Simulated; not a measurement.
# The cluster Mg2H2: one molecule under many settings

How do the results and run time of the cluster Mg2H2 respond when the settings are drawn wide?

Method: the settings change from run to run; program: unnamed code, Gaussian basis.

1 further run of the same task is left out (set aside as unsound or not needed). Runs told in other sessions of the task aren't counted.

## 1. The molecule

An earlier PBE-D4 in a triple-zeta def2 set relaxation fixed the geometry.

4 atoms, charge 0, spin multiplicity 1.

Atoms are counted from 1 here; the program's logs count them from 0.

Bond lengths: Mg1–Mg2 2.885 Å, Mg1–H3 1.734 Å, Mg2–H4 1.734 Å. Angles: Mg2–Mg1–H3 179.9°, Mg1–Mg2–H4 179.9°.

## 2. HF/def2-TZVP

Options: a grid of angular degree 23, relativity set to scalar.

in.yaml

```yaml
crystal:
  periodic: [false, false, false]
  atoms:
    - {symbol: Mg, position_ang: [-1.428834, 0.196418, 0.033489]}
    - {symbol: Mg, position_ang: [1.428488, -0.198392, -0.036431]}
    - {symbol: H, position_ang: [-3.145896, 0.435677, 0.078460]}
    - {symbol: H, position_ang: [3.146243, -0.433703, -0.075517]}
basis:
  gaussian: {orbitals: def2-TZVP, final_grid: {core_spheres: 8, valence_spheres: 7, degree: 23}}
hamiltonian: {xc: {name: HF}, pseudopotentials: {relativity: scalar}}
scf: {omitted_lower_state_checks: [starts]}
```

Launch:

```console
$ dft run in.yaml --threads 4 --pin off --events-out ev --progress --plain --max-ram 3916MiB
```

Standard output:

```text
Functional definition: HF
  name "HF"
  cite "Fock, Z. Phys. 61, 126 (1930) doi:10.1007/BF01340294"
  parent pbe
  exchange = exact_x
  correlation = 0
these checks for a lower state are left out or cut short: starts
776 factors; their error is unknown
mean field evaluation 1: about -10907.9920 eV, gradient 1.0e1 eV
mean field evaluation 2: about -10908.7962 eV, gradient 3.2e0 eV
mean field evaluation 4: about -10908.8854 eV, gradient 1.3e-1 eV
mean field evaluation 8: about -10909.0980 eV, gradient 3.8e-5 eV
mean field -10909.09795338 eV, -400.9019553346 hartree, gradient 3.8e-5 eV, S^2 0.000000; 0 other end points of the search recorded, 0 dependent functions left out
reference -10909.09795338 eV, -400.9019553346 hartree; 13, 13 occupied and 63, 63 virtual orbitals, 776 factors
Total energy: -10909.09795338 eV, -400.9019553346 hartree
Relativity: scalar
Checks for a lower state left out: starts
```

Wall time 0.2 s (4 threads of Arm Neoverse V1, shared host).

## 3. B97/def2-SVPD

Options: charge -1, multiplicity 2, the search for lower states set to off.

in.yaml

```yaml
crystal:
  periodic: [false, false, false]
  atoms:
    - {symbol: Mg, position_ang: [-1.428834, 0.196418, 0.033489]}
    - {symbol: Mg, position_ang: [1.428488, -0.198392, -0.036431]}
    - {symbol: H, position_ang: [-3.145896, 0.435677, 0.078460]}
    - {symbol: H, position_ang: [3.146243, -0.433703, -0.075517]}
basis:
  gaussian: {orbitals: def2-SVPD}
total_charge: -1
magnetization: {spin_polarized: true, initial_magnetization: 1}
hamiltonian: {xc: {name: B97}}
scf: {lower_state_search: off}
```

Launched as before.

Standard output (excerpt; [...] marks lines left out):

```text
Functional definition: B97
  name "B97"
  cite "Becke, J. Chem. Phys. 107, 8554 (1997) doi:10.1063/1.475007"
[...]
      + integral(e_c_pw_opposite_spin*poly(b97_u_opposite, cos0, cos1, cos2))
[...]
468 factors; integrals over basis functions are off by at most 6.8e-4 eV
[...]
mean field -10915.28527321 eV, -401.1293351442 hartree, gradient 4.7e-6 eV, S^2 0.751671; 0 other end points of the search recorded, 0 dependent functions left out
reference -10915.28532064 eV, -401.1293368874 hartree; 14, 13 occupied and 44, 45 virtual orbitals, 468 factors
Total energy: -10915.28532064 eV, -401.1293368874 hartree
Checks for a lower state left out: stability, starts, cluster_reference, orbital_swaps, neighbouring_geometries, increment
```

Run time: 1.4 s. Hardware: 4 threads of Arm Neoverse V1, shared host.

⟨S²⟩ 0.752.

## 4. PBE0/def2-SVP

This run has charge +1, multiplicity 2, restricted open-shell orbitals, atoms shaken by 0.15 Å, D4 dispersion.

in.yaml

```yaml
crystal:
  periodic: [false, false, false]
  atoms:
    - {symbol: Mg, position_ang: [-1.236778, 0.062727, -0.248240]}
    - {symbol: Mg, position_ang: [1.536133, -0.415365, -0.260500]}
    - {symbol: H, position_ang: [-3.287697, 0.365086, -0.134420]}
    - {symbol: H, position_ang: [3.409343, -0.370138, -0.156191]}
basis:
  gaussian: {orbitals: def2-SVP}
total_charge: 1
magnetization: {spin_polarized: false, initial_magnetization: 1}
hamiltonian: {xc: {name: PBE0}, dispersion: d4}
scf: {omitted_lower_state_checks: [starts]}
```

Launched as before.

Standard output (excerpt; [...] marks lines left out):

```text
Functional definition: PBE0
  name "PBE0"
  cite "Adamo & Barone, J. Chem. Phys. 110, 6158 (1999) doi:10.1063/1.478522"
  cite "Perdew, Burke & Ernzerhof, Phys. Rev. Lett. 77, 3865 (1996) doi:10.1103/PhysRevLett.77.3865"
  parent pbe
[...]
390 factors; integrals over basis functions are off by at most 6.5e-4 eV
[...]
mean field -10902.34108353 eV, -400.6536449476 hartree, gradient 1.6e-5 eV, S^2 0.750000; 0 other end points of the search recorded, 0 dependent functions left out
reference -10902.34112768 eV, -400.6536465702 hartree; 13, 12 occupied and 33, 34 virtual orbitals, 390 factors
Total energy: -10902.37192556 eV, -400.6547783713 hartree
Checks for a lower state left out: starts
```

It took 0.6 s on 4 threads of Arm Neoverse V1, shared host.

## 5. BHLYP/pcseg-2

Options: atoms shaken by 0.03 Å, D4 dispersion.

in.yaml

```yaml
crystal:
  periodic: [false, false, false]
  atoms:
    - {symbol: Mg, position_ang: [-1.477184, 0.206986, 0.018541]}
    - {symbol: Mg, position_ang: [1.427920, -0.199297, -0.029389]}
    - {symbol: H, position_ang: [-3.164168, 0.448914, 0.046046]}
    - {symbol: H, position_ang: [3.087075, -0.426366, -0.092291]}
basis:
  gaussian: {orbitals: pcseg-2}
hamiltonian: {xc: {name: BHLYP}, dispersion: d4}
scf: {omitted_lower_state_checks: [starts]}
```

Same command.

Standard output:

```text
Functional definition: BHLYP
  name "BHLYP"
  cite "Becke, J. Chem. Phys. 98, 1372 (1993) doi:10.1063/1.464304"
  cite "Becke, Phys. Rev. A 38, 3098 (1988) doi:10.1103/PhysRevA.38.3098"
  cite "Lee, Yang & Parr, Phys. Rev. B 37, 785 (1988) doi:10.1103/PhysRevB.37.785"
  parameter a = 0.5
  exchange = (1 - a)*b88_x + a*exact_x
  correlation = lyp_c
these checks for a lower state are left out or cut short: starts
566 factors; their error is unknown
mean field evaluation 1: about -10919.4462 eV, gradient 1.2e1 eV
mean field evaluation 2: about -10920.1791 eV, gradient 3.3e0 eV
mean field evaluation 4: about -10920.2460 eV, gradient 6.2e-2 eV
mean field evaluation 8: about -10920.4719 eV, gradient 1.4e-4 eV
mean field -10920.47193642 eV, -401.3199415018 hartree, gradient 2.6e-5 eV, S^2 0.000000; 0 other end points of the search recorded, 0 dependent functions left out
reference -10920.47210612 eV, -401.3199477379 hartree; 13, 13 occupied and 53, 53 virtual orbitals, 566 factors
Total energy: -10920.54297036 eV, -401.3225519508 hartree
Checks for a lower state left out: starts
```

Wall time 0.35 s (4 threads of Arm Neoverse V1, shared host).

## 6. All runs side by side

```tsv
level	charge	multiplicity	geometry	functions	energy (eV)	time
HF/def2-TZVP	0	1	relaxed	76	-10909.098	0.2 s
B97/def2-SVPD	-1	2	relaxed	58	-10915.285	1.4 s
PBE0/def2-SVP	1	2	shaken	46	-10902.372	0.6 s
BHLYP/pcseg-2	0	1	shaken	66	-10920.543	0.35 s
```

## 7. Summary of results

| quantity | value |
| --- | --- |
| runs | 4 |
| quickest | HF/def2-TZVP, 0.2 s |
| slowest | B97/def2-SVPD, 1.4 s |

In words: The runs differ in state or geometry as well as level, so their energies can't be set against each other. B97/def2-SVPD took 7 times as long as HF/def2-TZVP. The jobs differ in tasks and options as well as level.
